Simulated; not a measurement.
## Heat spreaders: bulk value against film value

Candidates compared on computed values. A high bulk conductivity rests on phonons with long mean free paths, and thin layers cut exactly those.

The yardstick is Si. Boundaries 500 nm apart add a scattering rate |v|/L to each mode. Flux 1 GW/m² across the layer.

### Data

Where the numbers come from: bulk κ: r²SCAN, phonon Boltzmann equation with three-phonon and isotope scattering, 300 K, full solution, mean over directions; bulk κ by relaxation time, film κ, the median mean free path: r²SCAN, phonon Boltzmann equation with three-phonon and isotope scattering, 300 K, relaxation-time approximation.

The figures follow from the printed values by these rules: share kept = film value/bulk value, both by relaxation time; drop = flux × thickness/κ; relative value = κ_film/κ_film,ref.

```tsv
crystal	bulk κ (W/(m·K))	bulk κ, relaxation time (W/(m·K))	κ at 500 nm (W/(m·K))	median mean free path (nm)	measured κ near 300 K (W/(m·K))	share kept (%)	temperature drop (K)	film κ (relative)
AlP (zinc blende)	110	100	69	150	90	69	7.2	0.80
AlSb (zinc blende)	120	110	62	340	56	56	8.1	0.72
Si (diamond type), reference	150	150	86	220	–	57	5.8	1.00
AlAs (zinc blende)	120	120	66	400	98	55	7.6	0.77
ZnTe (zinc blende)	22	21	13	290	18	62	38	0.151
GaAs (zinc blende)	48	45	31	150	–	69	16	0.36
```

Runs started from generated or typed cells of the structure named: AlP; AlSb; Si; AlAs; ZnTe; GaAs. Spin–orbit coupling is left out unless named.

### Worked example

The steps for AlP:

- share kept: 100 × 69/100 = 69 %
- temperature drop: 1 GW/m² × 500 nm/69 = 7.2 K
- relative film κ: 69/86 = 0.80

### Result

In order of relative film κ, highest first: Si (1.00 ± 0.18) ≈ AlP (0.80 ± 0.14) ≈ AlAs (0.77 ± 0.14) ≈ AlSb (0.72 ± 0.13), GaAs (0.36 ± 0.065), ZnTe (0.151 ± 0.027). The ± follows from allowances picked for this note (film κ 15 %, 10 % for the model), carried to first order and added in quadrature, each row's own inputs moving alone; ≈ joins neighbours closer than their two ± added in quadrature. At the edge of that rule, so that a last digit could turn the call: Si and AlAs. On this figure 0 of 5 candidates do clearly better than the reference.

The usual expectation is that bulk κ rises with the median mean free path (κ is heat capacity times speed times path, and the path varies most). These rows show that weakly (rank correlation 0.32 over 6 rows); without ZnTe it is 0.63.

Bulk κ, computed minus measured: AlP +22 %, AlSb +114 %, AlAs +22 %, ZnTe +22 %.

### Caveats

Four-phonon, defect and interface scattering are left out, and supercells and meshes follow a common rule, not a convergence test for each crystal. The rows are a sample and no shortlist: familiar crystals first, some related and some not, whatever their agreement with measurement; tables with many equal figures were not kept. As a rule kept out of such tables: 4f compounds, open-shell compounds run without a Hubbard term, cells found unstable in the tests at hand, cells close to a higher symmetry, and runs set to a pressure or over 12 % in volume from the crystal's fullest run. A dash marks a value that is not given here.

A measured value of the kinds listed is shown where the reference table holds a checked lead value of that kind for the structure, not marked there as doubtful, approximate or recalled, whatever its agreement with ours; values from the Materials Project, the COD, web pages and sources after 2024 are not used, and direct gaps only where our runs find the gap direct. Sources of the measured entries: AlP κ (lattice; room temperature; 300 K), AlSb κ (lattice; room temperature; 300 K), AlAs κ (lattice; room temperature; 300 K), ZnTe κ (lattice; room temperature; 300 K), as given in Toher et al. 2017, arXiv:1611.05714. Differences from them hold thermal and zero-point effects unless the basis says static lattice.
